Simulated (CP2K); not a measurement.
# HF/3-21G run of C2H3N (acetonitrile)

Aim: the energy change on altering one bond length of C2H3N (acetonitrile) at HF/3-21G, from 2 runs. 

The calculation is run with CP2K 2026.2.

5 further runs of the same task are left out: 5 that didn't finish.

**What was measured.**

From NIST CCCBDB, for the gas: dipole moment 3.92 D.

The runs below are set against these values where they give the same quantity.

**1. The molecule**

C2H3N: 6 atoms, total charge 0, spin state singlet. As SMILES, `CC#N`. The shape is that of a PBE0-D4/def2-TZVP optimisation.

Bond lengths: C1–C2 1.449 Å, C2–N3 1.149 Å, C1–H4 1.091 Å, C1–H5 1.091 Å, C1–H6 1.091 Å. Angles: C1–C2–N3 180.0°, C2–C1–H4 110.1°, C2–C1–H5 110.1°, C2–C1–H6 110.1°, H4–C1–H5 108.8°, H4–C1–H6 108.8°, H5–C1–H6 108.8°.

**2. A single-point energy at HF/3-21G**

The input, mol.inp:

```
&GLOBAL
    PROJECT mol
    RUN_TYPE ENERGY
    PRINT_LEVEL MEDIUM
&END GLOBAL
&FORCE_EVAL
    METHOD QUICKSTEP
    &DFT
        BASIS_SET_FILE_NAME ./3_21g.basis
        POTENTIAL_FILE_NAME POTENTIAL
        CHARGE 0
        MULTIPLICITY 1
        &QS
            METHOD GAPW
            EPS_DEFAULT 1.0E-10
        &END QS
        &MGRID
            CUTOFF 280
            REL_CUTOFF 50
            NGRIDS 4
        &END MGRID
        &POISSON
            PERIODIC NONE
            POISSON_SOLVER MULTIPOLE
        &END POISSON
        &SCF
            SCF_GUESS ATOMIC
            EPS_SCF 1.0E-07
            MAX_SCF 100
            ADDED_MOS 3
            &DIAGONALIZATION
                ALGORITHM STANDARD
            &END DIAGONALIZATION
            &MIXING
                METHOD DIRECT_P_MIXING
                ALPHA 0.4
            &END MIXING
        &END SCF
        &XC
            &XC_FUNCTIONAL NONE
            &END XC_FUNCTIONAL
            &HF
                FRACTION 1
                &SCREENING
                    EPS_SCHWARZ 1.0E-10
                    SCREEN_ON_INITIAL_P F
                &END SCREENING
                &INTERACTION_POTENTIAL
                    POTENTIAL_TYPE COULOMB
                &END INTERACTION_POTENTIAL
                &MEMORY
                    MAX_MEMORY 1050
                &END MEMORY
            &END HF
        &END XC
        &PRINT
            &MOMENTS
                PERIODIC F
                REFERENCE COM
                MAX_MOMENT 1
            &END MOMENTS
            &MO ON
                ENERGIES T
                OCCUPATION_NUMBERS T
                NDIGITS 6
                &EACH
                    QS_SCF 0
                &END EACH
                ADD_LAST NUMERIC
            &END MO
            &LOWDIN ON
            &END LOWDIN
            &HIRSHFELD OFF
            &END HIRSHFELD
            &MO_MOLDEN ON
                NDIGITS 8
            &END MO_MOLDEN
        &END PRINT
    &END DFT
    &SUBSYS
        &CELL
            ABC [angstrom] 9.5 9.7 9.1
            PERIODIC NONE
        &END CELL
        &COORD
            SCALED T
            C    0.47460684   0.54543866   0.49135165
            C    0.56259211   0.44260258   0.56141209
            N    0.63234895   0.36106134   0.61695165
            H    0.51640263   0.57095000   0.38304835
            H    0.36765105   0.50623763   0.47871978
            H    0.47147526   0.63893866   0.55790330
        &END COORD
        &KIND C
            BASIS_SET 3-21G
            POTENTIAL ALL
            LEBEDEV_GRID 194
            RADIAL_GRID 100
        &END KIND
        &KIND N
            BASIS_SET 3-21G
            POTENTIAL ALL
            LEBEDEV_GRID 194
            RADIAL_GRID 100
        &END KIND
        &KIND H
            BASIS_SET 3-21G
            POTENTIAL ALL
            LEBEDEV_GRID 194
            RADIAL_GRID 100
        &END KIND
    &END SUBSYS
&END FORCE_EVAL
```

Launch:

```console
OMP_NUM_THREADS=1 cp2k.psmp mol.inp > mol.out
```

The log of the run:

```text
CP2K| version string:                                       CP2K version 2026.2
 CP2K| Input file name                                                   mol.inp

 GLOBAL| Basis set file name                                       ./3_21g.basis
 GLOBAL| Potential file name                                           POTENTIAL
 GLOBAL| Coordinate file name                                      __STD_INPUT__
 GLOBAL| Method name                                                        CP2K
 GLOBAL| Project name                                                        mol
 GLOBAL| Run type                                                         ENERGY
 GLOBAL| FFT library                                                       FFTW3
 GLOBAL| Diagonalization library                                       ScaLAPACK
 GLOBAL| Global print level                                               MEDIUM
 GLOBAL| Total number of message passing processes                             1
 GLOBAL| Number of threads for this process                                    1
 GLOBAL| CPU model name                                                  UNKNOWN

 CELL| Volume [angstrom^3]:                                           838.565000
 CELL| Vector a [angstrom]:       9.500     0.000     0.000   |a| =     9.500000
 CELL| Vector b [angstrom]:       0.000     9.700     0.000   |b| =     9.700000
 CELL| Vector c [angstrom]:       0.000     0.000     9.100   |c| =     9.100000
 CELL| Angle (b,c), alpha [degree]:                                    90.000000
 CELL| Angle (a,c), beta  [degree]:                                    90.000000
 CELL| Angle (a,b), gamma [degree]:                                    90.000000
 CELL| Numerically orthorhombic:                                             YES
 CELL| Periodicity                                                          NONE

 GENERATE|  Preliminary Number of Bonds generated:                             0
 GENERATE|  Achieved consistency in connectivity generation.

 PW_GRID| Information for grid number                                          1
 PW_GRID| Cutoff [a.u.]                                                     33.8
 PW_GRID| spherical cutoff:                                                   NO
 PW_GRID|   Bounds   1              0      49                Points:          50
 PW_GRID|   Bounds   2              0      49                Points:          50
 PW_GRID|   Bounds   3              0      49                Points:          50
 PW_GRID| Volume element (a.u.^3)  0.4527E-01     Volume (a.u.^3)      5658.9172
 PW_GRID| Grid span                                                    HALFSPACE

 DFT| Spin restricted Kohn-Sham (RKS) calculation                            RKS
 DFT| Multiplicity                                                             1
 DFT| Number of spin states                                                    1
 DFT| Charge                                                                   0
 DFT| Self-interaction correction (SIC)                                       NO
 DFT| Cutoffs: density                                              1.000000E-10
 DFT|          gradient                                             1.000000E-10
 DFT|          tau                                                  1.000000E-10
 DFT|          cutoff_smoothing_range                               0.000000E+00
 DFT| XC density smoothing                                                  NONE
 DFT| XC derivatives                                                          PW

 FUNCTIONAL| NO EXCHANGE-CORRELATION FUNCTIONAL USED.

[... 229 lines left out ...]
                  Iteration          Convergence                     Energy [au]
[... 7 lines left out ...]
 Energy components [Hartree]           Total Energy ::          -37.204327363261
                                        Band Energy ::          -21.000551559511
                                     Kinetic Energy ::           37.175574798683
                                   Potential Energy ::          -74.379902161944
[... 1 line left out ...]
                                        Core Energy ::          -50.164721150870
                                          XC Energy ::           -4.746971116230
                                     Coulomb Energy ::           17.707364903840
[... 21 lines left out ...]
                  Iteration          Convergence                     Energy [au]
[... 7 lines left out ...]
 Energy components [Hartree]           Total Energy ::          -53.705869737266
                                        Band Energy ::          -29.681474822065
                                     Kinetic Energy ::           53.633740072050
                                   Potential Energy ::         -107.339609809316
[... 1 line left out ...]
                                        Core Energy ::          -73.518459110613
                                          XC Energy ::           -6.170379213746
                                     Coulomb Energy ::           25.982968587093
[... 20 lines left out ...]
                  Iteration          Convergence                     Energy [au]
[... 5 lines left out ...]
 Energy components [Hartree]           Total Energy ::           -0.437281751812
                                        Band Energy ::           -0.206818678302
                                     Kinetic Energy ::            0.465028329920
                                   Potential Energy ::           -0.902310081732
[... 1 line left out ...]
                                        Core Energy ::           -0.494505624029
                                          XC Energy ::           -0.248733287014
                                     Coulomb Energy ::            0.305957159230
[... 19 lines left out ...]
  Step     Update method      Time    Convergence         Total energy    Change
[... 1 line left out ...]
  Decoupling Energy:                                               0.0000053316
[... 2 lines left out ...]
  Decoupling Energy:                                               0.0003389334
[... 1 line left out ...]
  Decoupling Energy:                                               0.0005618720
[... 1 line left out ...]
  Decoupling Energy:                                               0.0006670042
[... 1 line left out ...]
  Decoupling Energy:                                               0.0007117488
[... 1 line left out ...]
  Decoupling Energy:                                               0.0007260132
[... 1 line left out ...]
  Decoupling Energy:                                               0.0007260948
[... 1 line left out ...]
  Decoupling Energy:                                               0.0006818000
[... 1 line left out ...]
  Decoupling Energy:                                               0.0006828367
[... 1 line left out ...]
  Decoupling Energy:                                               0.0006818621
[... 1 line left out ...]
  Decoupling Energy:                                               0.0006824787
[... 1 line left out ...]
  Decoupling Energy:                                               0.0006824903
[... 1 line left out ...]
  Decoupling Energy:                                               0.0006824773
[... 1 line left out ...]
  Decoupling Energy:                                               0.0006824833
[... 1 line left out ...]
  Decoupling Energy:                                               0.0006824836
[... 2 lines left out ...]
  *** SCF run converged in    15 steps ***

  Electronic density on regular grids:        -16.0325227665        5.9674772335
  Core density on regular grids:                2.9999999995      -19.0000000005
  Hard and soft densities (Lebedev):          -26.9380821670      -20.9705926277
  Total Rho_soft + Rho1_hard - Rho1_soft      -22.0000123057
  Total charge density (r-space):             -19.0000123062
  Total Rho_soft + Rho0_soft (g-space):        -0.0000123517

  Overlap energy of the core charge distribution:               0.00003488195662
  Self energy of the core charge distribution:               -110.25649185789518
  Core Hamiltonian energy:                                    -20.24996782032377
  Hartree energy:                                              41.90555442357722
  Exchange-correlation energy:                                  0.00000000000000
  Hartree-Fock Exchange energy:                               -17.89708172554987

  GAPW| Exc from hard and soft atomic rho1:                     0.00000000000000
  GAPW| local Eh = 1 center integrals:                        -24.69378652465744

  Total energy:                                              -131.19173862289242

 MO| EIGENVALUES AND OCCUPATION NUMBERS
 MO|
 MO|  Index      Eigenvalue [a.u.]        Eigenvalue [eV]             Occupation
 MO|      1             -15.502146            -421.834852               2.000000
 MO|      2             -11.223410            -305.404530               2.000000
 MO|      3             -11.222837            -305.388912               2.000000
[... 10 lines of this table left out ...]
 MO|     14               0.260951               7.100835               0.000000
 MO| Sum:                                                              22.000000
 MO| E(Fermi):           -0.460405 a.u.        -12.528246 eV
 MO| Band gap:            0.675027 a.u.         18.368406 eV

 !-----------------------------------------------------------------------------!
                     Mulliken Population Analysis

 #  Atom  Element  Kind  Atomic population                           Net charge
       1     C        1          6.612222                             -0.612222
       2     C        1          5.685778                              0.314222
       3     N        2          7.512463                             -0.512463
       4     H        3          0.729939                              0.270061
       5     H        3          0.729743                              0.270257
       6     H        3          0.729855                              0.270145
 # Total charge                             22.000000                 -0.000000

 !-----------------------------------------------------------------------------!

 LOWDIN POPULATION ANALYSIS

 #  Atom  Element  Kind  Atomic population                           Net charge
       1     C        1          6.268186                             -0.268186
       2     C        1          6.059486                             -0.059486
       3     N        2          7.072171                             -0.072171
       4     H        3          0.866751                              0.133249
       5     H        3          0.866676                              0.133324
       6     H        3          0.866730                              0.133270
 # Total charge                             22.000000                  0.000000

 ELECTRIC/MAGNETIC MOMENTS
  Reference Point [Bohr]              9.91857475      8.32935482      9.51600169
  Charges
    Electronic=    -22.00000000    Core=    22.00000000    Total=    -0.00000000
  Dipoles are based on the traditional operator.
  Dipole moment [Debye]
    X= -0.2246325E+01 Y=  0.2680027E+01 Z= -0.1715174E+01  Total=      3.8949126

 ENERGY| Total FORCE_EVAL ( QS ) energy [hartree]           -131.191738622892416

 MEMORY| Estimated peak process memory [MiB]                                 462

 -------------------------------------------------------------------------------
 ----                             MULTIGRID INFO                            ----
 -------------------------------------------------------------------------------
 count for grid        1:           1557          cutoff [a.u.]          140.00
 count for grid        2:            313          cutoff [a.u.]           46.67
 count for grid        3:            129          cutoff [a.u.]           15.56
 count for grid        4:             12          cutoff [a.u.]            5.19
 total gridlevel count  :           2011

 -------------------------------------------------------------------------------
 -                                                                             -
 -                                T I M I N G                                  -
 -                                                                             -
 -------------------------------------------------------------------------------
 SUBROUTINE                       CALLS  ASD         SELF TIME        TOTAL TIME
                                MAXIMUM       AVERAGE  MAXIMUM  AVERAGE  MAXIMUM
 CP2K                                 1  1.0    0.011    0.011    2.866    2.866
 qs_energies                          1  2.0    0.000    0.000    2.643    2.643
 scf_env_do_scf                       1  3.0    0.000    0.000    2.521    2.521
 scf_env_do_scf_inner_loop           15  4.0    0.001    0.001    2.521    2.521
 qs_ks_update_qs_env                 15  5.0    0.000    0.000    1.756    1.756
 rebuild_ks_matrix                   15  6.0    0.000    0.000    1.756    1.756
 qs_ks_build_kohn_sham_matrix        15  7.0    0.002    0.002    1.755    1.755
 fft_wrap_pw1pw2                    171  9.3    0.002    0.002    1.708    1.708
 fft_wrap_pw1pw2_140                 78 10.1    0.024    0.024    1.589    1.589
 fft3d_s                            172 11.2    0.975    0.975    0.981    0.981
 qs_rho_update_rho_low               16  5.0    0.000    0.000    0.817    0.817
 calculate_rho_elec                  16  6.0    0.043    0.043    0.815    0.815
 density_rs2pw                       16  7.0    0.001    0.001    0.733    0.733
 pw_gather_s                         95 10.8    0.543    0.543    0.543    0.543
 sum_up_and_integrate                15  8.0    0.000    0.000    0.478    0.478
 -------------------------------------------------------------------------------

 -------------------------------------------------------------------------------
```

Wall time 3.3 s (1 thread of Arm Neoverse V2, shared host); peak memory 0.45 GiB.

(Continued in part 2 of 2.)
